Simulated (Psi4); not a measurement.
# revPBE/aug-cc-pVDZ run of C2H2O (ethenone), part 2 of 2

Psi4 1.11.

### Step 3. The doublet anion

The input, input.inp:

```
memory 1600 MB

molecule system {
  -1 2
  C     -0.361800     0.279000    -0.270700
  C      0.535300    -0.429800     0.362500
  O      1.329000    -1.057000     0.922700
  H     -1.204100    -0.217300    -0.729100
  H     -0.248500     1.351400    -0.326800
  units angstrom
  symmetry c1
  no_reorient
  no_com
}

set {
  basis                aug-cc-pVDZ
  reference            uks
  puream               true
  e_convergence        1e-09
  d_convergence        1e-08
  scf_type             pk
  dft_radial_points    99
  dft_spherical_points 590
  maxiter              200
}

result, w = gradient("revpbe", return_wfn=True)
oeprop(w, "MAYER_INDICES", "QUADRUPOLE", "MULLIKEN_CHARGES", title="REVPBE")
```

Run with:

```bash
psi4 -i input.inp -o input.out -n 1
```

input.out:

```text
Psi4 1.11 release

gradient() will perform analytic gradient computation.

   => Loading Basis Set <=

    Name: AUG-CC-PVDZ
    Role: ORBITAL
    Keyword: BASIS

         ---------------------------------------------------------
                                   SCF
                              UKS Reference
                        1 Threads,   1525 MiB Core
         ---------------------------------------------------------

  ==> Geometry <==

    Molecular point group: c1
    Full point group: C1

    Geometry (in Angstrom), charge = -1, multiplicity = 2:

       Center              X                  Y                   Z               Mass
    ------------   -----------------  -----------------  -----------------  -----------------
         C           -0.361800000000     0.279000000000    -0.270700000000    12.000000000000
         C            0.535300000000    -0.429800000000     0.362500000000    12.000000000000
         O            1.329000000000    -1.057000000000     0.922700000000    15.994914619570
         H           -1.204100000000    -0.217300000000    -0.729100000000     1.007825032230
         H           -0.248500000000     1.351400000000    -0.326800000000     1.007825032230

  Running in c1 symmetry.

  Rotational constants: A =      9.42146  B =      0.23211  C =      0.22657 [cm^-1]
  Rotational constants: A = 282448.23335  B =   6958.63149  C =   6792.27640 [MHz]
  Nuclear repulsion =   58.789494011643441

  Charge       = -1
  Multiplicity = 2
  Electrons    = 23
  Nalpha       = 12
  Nbeta        = 11

  ==> Algorithm <==

  SCF Algorithm Type is PK.
  DIIS enabled.
  MOM disabled.
  Fractional occupation disabled.
  Guess Type is SAD.
  Energy threshold   = 1.00e-09
  Density threshold  = 1.00e-08
  Integral threshold = 1.00e-12

  ==> Primary Basis <==

  Basis Set: AUG-CC-PVDZ
    Blend: AUG-CC-PVDZ
    Number of shells: 37
    Number of basis functions: 87
    Number of Cartesian functions: 93
    Spherical Harmonics?: true
    Max angular momentum: 2

  ==> DFT Potential <==

   => LibXC <=

    Version 7.1.2

   => Composite Functional: REVPBE <=

    revPBE GGA Exchange-Correlation Functional

    Deriv               =              1
    GGA                 =           TRUE
    Meta                =          FALSE

    Exchange Hybrid     =          FALSE
    MP2 Hybrid          =          FALSE

   => Exchange Functionals <=

    1.0000   XC_GGA_X_PBE_R

   => Correlation Functionals <=

    1.0000     XC_GGA_C_PBE

   => LibXC Density Thresholds  <==

    XC_GGA_C_PBE:  1.00E-12
    XC_GGA_X_PBE_R:  1.00E-15

   => Molecular Quadrature <=

    Radial Scheme          =       TREUTLER
    Pruning Scheme         =           NONE
    Nuclear Scheme         =       TREUTLER

    Blocking Scheme        =         OCTREE
    BS radius alpha        =              1
    Pruning alpha          =              1
    Radial Points          =             99
    Spherical Points       =            590
    Total Points           =         283118
    Total Blocks           =           2101
    Max Points             =            256
    Max Functions          =             87
    Weights Tolerance      =       1.00E-15

  ==> Integral Setup <==

  Using in-core PK algorithm.
   Calculation information:
      Number of atoms:                   5
      Number of AO shells:              37
      Number of primitives:             89
      Number of atomic orbitals:        93
      Number of basis functions:        87

      Integral cutoff                 1.00e-12
      Number of threads:                 1

  Performing in-core PK
  Using 14657412 doubles for integral storage.
  We computed 247391 shell quartets total.
  Whereas there are 247456 unique shell quartets.

  ==> DiskJK: Disk-Based J/K Matrices <==

    J tasked:                  Yes
    K tasked:                   No
    wK tasked:                  No
    Memory [MiB]:              458
    Schwarz Cutoff:          1E-12

  Cached 100.0% of DFT collocation blocks in 0.670 [GiB].

  Minimum eigenvalue in the overlap matrix is 8.1243016814E-05.
  Reciprocal condition number of the overlap matrix is 1.0268890217E-05.
    Using symmetric orthogonalization.

  ==> Pre-Iterations <==

  SCF Guess: Superposition of Atomic Densities via on-the-fly atomic UHF (no occupation information).

   -------------------------
    Irrep   Nso     Nmo
   -------------------------
     A         87      87
   -------------------------
    Total      87      87
   -------------------------

  ==> Iterations <==

                        Total Energy        Delta E     RMS |[F,P]|

   @UKS iter SAD:  -152.08181143798527   -1.52082e+02   0.00000e+00
   @UKS iter   1:  -151.99554390633500    8.62675e-02   1.09906e-02 ADIIS/DIIS
[... 1 line left out ...]
   @UKS iter   3:  -152.46410402673786   -3.60498e+00   4.03259e-03 ADIIS/DIIS
[... 1 line left out ...]
   @UKS iter   5:  -152.53135607058150   -1.97123e-01   2.55088e-03 ADIIS/DIIS
[... 1 line left out ...]
   @UKS iter   7:  -152.56320511521733   -1.06343e-02   7.43902e-04 ADIIS/DIIS
[... 1 line left out ...]
   @UKS iter   9:  -152.49952726862418   -2.10172e-03   2.90015e-03 ADIIS/DIIS
[... 1 line left out ...]
   @UKS iter  11:  -152.49866307214910    1.17621e-03   2.92412e-03 ADIIS/DIIS
[... 1 line left out ...]
   @UKS iter  13:  -152.49537720126085    2.02620e-04   3.00278e-03 ADIIS/DIIS
[... 1 line left out ...]
   @UKS iter  15:  -152.50037042107260    3.84194e-04   2.89552e-03 ADIIS/DIIS
[... 1 line left out ...]
   @UKS iter  17:  -152.56553461058127   -4.12441e-04   3.13271e-04 ADIIS/DIIS
[... 1 line left out ...]
   @UKS iter  19:  -152.56483319562747    6.97467e-04   3.37032e-04 ADIIS/DIIS
[... 1 line left out ...]
   @UKS iter  21:  -152.50943984627892    5.63177e-02   2.65646e-03 ADIIS/DIIS
[... 1 line left out ...]
   @UKS iter  23:  -152.50864825057471    7.30954e-04   2.67530e-03 ADIIS/DIIS
[... 1 line left out ...]
   @UKS iter  25:  -152.50798164664624    2.81192e-04   2.69011e-03 ADIIS/DIIS
[... 1 line left out ...]
   @UKS iter  27:  -152.56558915820116   -5.25042e-02   2.56322e-04 ADIIS/DIIS
[... 1 line left out ...]
   @UKS iter  29:  -152.56606865739428   -2.68170e-04   1.55125e-04 ADIIS/DIIS
[... 1 line left out ...]
   @UKS iter  31:  -152.56563668075742    5.79677e-04   2.47358e-04 ADIIS/DIIS
[... 1 line left out ...]
   @UKS iter  33:  -152.56261660302837    3.26198e-03   6.66629e-04 ADIIS/DIIS
[... 1 line left out ...]
   @UKS iter  35:  -152.56629024185963   -2.27133e-04   1.24566e-05 DIIS
[... 1 line left out ...]
   @UKS iter  37:  -152.56598793641646    2.38325e-04   1.92047e-04 ADIIS/DIIS
[... 1 line left out ...]
   @UKS iter  39:  -152.56619134649966   -5.68427e-04   1.10677e-04 ADIIS/DIIS
[... 1 line left out ...]
   @UKS iter  41:  -152.56629837379822   -6.94434e-05   1.48792e-05 DIIS
[... 1 line left out ...]
   @UKS iter  43:  -152.56630060169834   -1.15663e-05   4.14350e-06 DIIS
[... 1 line left out ...]
   @UKS iter  45:  -152.56630073834410   -3.91926e-08   9.19632e-07 DIIS
[... 1 line left out ...]
   @UKS iter  47:  -152.56630074654700   -1.23163e-09   1.75033e-08 DIIS
[... 1 line left out ...]
   @UKS iter  49:  -152.56630074654933   -1.16245e-11   6.60564e-09 DIIS
[... 9 lines left out ...]
   @Spin Contamination Metric:   1.456562452E-04
[... 1 line left out ...]
   @S^2 Observed:                7.501456562E-01
[... 1 line left out ...]
   @S   Observed:                5.000000000E-01
[... 42 lines left out ...]
  @UKS Final Energy:  -152.56630074654933
[... 4 lines left out ...]
    One-Electron Energy =                -325.6779902120722454
[... 1 line left out ...]
    DFT Exchange-Correlation Energy =     -20.1773488792169076
[... 1 line left out ...]
    VV10 Nonlocal Energy =                  0.0000000000000000
[... 24 lines left out ...]
 Dipole X            :        -18.2678784           19.3137569            1.0458785
[... 1 line left out ...]
 Dipole Z            :        -12.2844488           12.9947017            0.7102529
[... 2 lines left out ...]
 ------------------------------------------------------------------------------------

	total time  =         96 seconds =       1.60 minutes

         ------------------------------------------------------------
                                   SCF GRAD
         ------------------------------------------------------------

  ==> Geometry <==

    Molecular point group: c1
    Full point group: C1

    Geometry (in Angstrom), charge = -1, multiplicity = 2:

       Center              X                  Y                   Z               Mass
    ------------   -----------------  -----------------  -----------------  -----------------
         C           -0.361800000000     0.279000000000    -0.270700000000    12.000000000000
         C            0.535300000000    -0.429800000000     0.362500000000    12.000000000000
         O            1.329000000000    -1.057000000000     0.922700000000    15.994914619570
         H           -1.204100000000    -0.217300000000    -0.729100000000     1.007825032230
         H           -0.248500000000     1.351400000000    -0.326800000000     1.007825032230

  Nuclear repulsion =   58.789494011643441

  ==> Basis Set <==

  Basis Set: AUG-CC-PVDZ
    Blend: AUG-CC-PVDZ
    Number of shells: 37
    Number of basis functions: 87
    Number of Cartesian functions: 93
    Spherical Harmonics?: true
    Max angular momentum: 2

  ==> DirectJKGrad: Integral-Direct SCF Gradients <==

    Gradient:                    1
    J tasked:                  Yes
    K tasked:                   No
    wK tasked:                  No
    Integrals threads:           1
    Schwarz Cutoff:          1E-12

  ==> DFT Potential <==

   => LibXC <=

    Version 7.1.2

   => Composite Functional: REVPBE <=

    revPBE GGA Exchange-Correlation Functional

    Deriv               =              1
    GGA                 =           TRUE
    Meta                =          FALSE

    Exchange Hybrid     =          FALSE
    MP2 Hybrid          =          FALSE

   => Exchange Functionals <=

    1.0000   XC_GGA_X_PBE_R

   => Correlation Functionals <=

    1.0000     XC_GGA_C_PBE

   => LibXC Density Thresholds  <==

    XC_GGA_C_PBE:  1.00E-12
    XC_GGA_X_PBE_R:  1.00E-15

   => Molecular Quadrature <=

    Radial Scheme          =       TREUTLER
    Pruning Scheme         =           NONE
    Nuclear Scheme         =       TREUTLER

    Blocking Scheme        =         OCTREE
    BS radius alpha        =              1
    Pruning alpha          =              1
    Radial Points          =             99
    Spherical Points       =            590
    Total Points           =         283118
    Total Blocks           =           2101
    Max Points             =            256
    Max Functions          =             87
    Weights Tolerance      =       1.00E-15

  -Total Gradient:
     Atom            X                  Y                   Z
    ------   -----------------  -----------------  -----------------
       1        0.007128580500    -0.009749369364     0.005512821837
       2        0.020276815457    -0.033853433208     0.016401227658
       3       -0.044463994253     0.044651270638    -0.032498384546
       4        0.015781981562     0.006738148955     0.008889358805
       5        0.001277009310    -0.007786902885     0.001695250662

	total time  =          9 seconds =       0.15 minutes

Properties will be evaluated at   0.000000,   0.000000,   0.000000 [a0]

Properties computed using the REVPBE density matrix

 Multipole Moments:

 ------------------------------------------------------------------------------------
     Multipole            Electronic (a.u.)      Nuclear  (a.u.)        Total (a.u.)
 ------------------------------------------------------------------------------------

 L = 1.  Multiply by 2.5417464519 to convert [e a0] to [Debye]
 Dipole X            :        -18.2678784           19.3137569            1.0458785
 Dipole Y            :         15.2181977          -15.5462099           -0.3280122
 Dipole Z            :        -12.2844488           12.9947017            0.7102529
 Magnitude           :                                                    1.3061061

 L = 2.  Multiply by 1.3450342976 to convert [e a0^2] to [Debye ang]
 Quadrupole XX       :       -100.0250319           64.8012889          -35.2237430
 Quadrupole XY       :         45.4446644          -47.4890229           -2.0443585
 Quadrupole XZ       :        -48.2608756           44.7139404           -3.5469352
[... 5 lines of this table left out ...]
 Traceless ZZ        :         17.9942161          -15.6866461            2.3075700

 ------------------------------------------------------------------------------------
  Mulliken Charges: (a.u.)
   Center  Symbol    Alpha    Beta     Spin     Total
       1     C     2.76025  2.71952  0.04073  0.52023
       2     C     0.82470  2.78830 -1.96360  2.38700
       3     O     4.36727  4.17060  0.19668 -0.53787
       4     H     2.22480  0.65897  1.56583 -1.88377
       5     H     1.82298  0.66261  1.16037 -1.48560

   Total alpha = 12.00000, Total beta = 11.00000, Total charge = -1.00000

  Mayer Bond Indices:

  Total Bond Index:
  Irrep: 1 Size: 5 x 5

                 1                   2                   3                   4                   5

    1     0.00000000000000     1.33890304179420     0.14126078778583     0.63403565521838     0.75378183656376
    2     1.33890304179420     0.00000000000000     1.19299869335953    -6.28183195729719    -4.45914847559888
    3     0.14126078778583     1.19299869335953     0.00000000000000     0.61341431414590     0.47101524532047
    4     0.63403565521838    -6.28183195729719     0.61341431414590     0.00000000000000     3.39519490273889
    5     0.75378183656376    -4.45914847559888     0.47101524532047     3.39519490273889     0.00000000000000

  Alpha Contribution:
  Irrep: 1 Size: 5 x 5

                 1                   2                   3                   4                   5

    1     0.00000000000000     0.55443588144884     0.13220983884117     0.20291494578956     0.32532015964038
    2     0.55443588144884     0.00000000000000     0.13543761049143    -6.29333269774418    -4.47620540735638
    3     0.13220983884117     0.13543761049143     0.00000000000000     0.60314453132266     0.46004279790957
    4     0.20291494578956    -6.29333269774418     0.60314453132266     0.00000000000000     3.51165236915570
    5     0.32532015964038    -4.47620540735638     0.46004279790957     3.51165236915570     0.00000000000000

  Beta Contribution:
  Irrep: 1 Size: 5 x 5

                 1                   2                   3                   4                   5

    1     0.00000000000000     0.78446716034536     0.00905094894466     0.43112070942881     0.42846167692339
    2     0.78446716034536     0.00000000000000     1.05756108286811     0.01150074044698     0.01705693175750
    3     0.00905094894466     1.05756108286811     0.00000000000000     0.01026978282324     0.01097244741090
    4     0.43112070942881     0.01150074044698     0.01026978282324     0.00000000000000    -0.11645746641681
    5     0.42846167692339     0.01705693175750     0.01097244741090    -0.11645746641681     0.00000000000000

  Atomic Valences:

 #  #
 Irrep: 1
      1:    2.867981321362173
      2:   -8.209078697742340
      3:    2.418689040611739
      4:   -1.639187085194021
      5:    0.160843509024242

    Psi4 run time: 0:01:45.10
```

Wall time 1.8 min (1 thread of AMD EPYC 7R43 (Zen 3), shared host); peak memory 1 GiB.

### Step 4. What came out

This closing draws on all 2 parts.

Level: revPBE/aug-cc-pVDZ.

| quantity | value |
| --- | --- |
| singlet C2H2O: total energy | -152.58535 Eh |
| singlet C2H2O: dipole moment | 1.35 D |
| singlet C2H2O: HOMO energy | -5.81 eV |
| singlet C2H2O: LUMO energy | -2.03 eV |
| singlet C2H2O: HOMO–LUMO gap | 3.78 eV |
| singlet C2H2O: largest force on an atom | 2.655 eV/Å |
| doublet anion: total energy | -152.56630 Eh |
| doublet anion: HOMO energy (highest over α and β) | 1.82 eV |
| doublet anion: LUMO energy (lowest over α and β) | 1.85 eV |
| doublet anion: ⟨S²⟩ | 0.750 |
| doublet anion: largest force on an atom | 3.646 eV/Å |
| vertical electron affinity (to the doublet anion) | -0.518 eV |

In words: The anion lies 0.52 eV (50.0 kJ/mol) above the neutral: the electron isn't bound at this level, and such a value depends on the basis. The largest force (singlet C2H2O) is 2.65 eV/Å: the shape isn't a stationary point for this species at this level. At revPBE/aug-cc-pVDZ: The measured dipole moment is 1.42 D (NIST CCCBDB); the computed value is 0.07 D (5 %) too low. Mulliken charges (doublet anion) run from -1.88 on H4 to +2.39 on C2; in a basis this large or diffuse they mean little. The HOMO (doublet anion) lies at positive energy, 1.82 eV, as semi-local functionals often give for anions; only total energies tell whether the electron is bound.
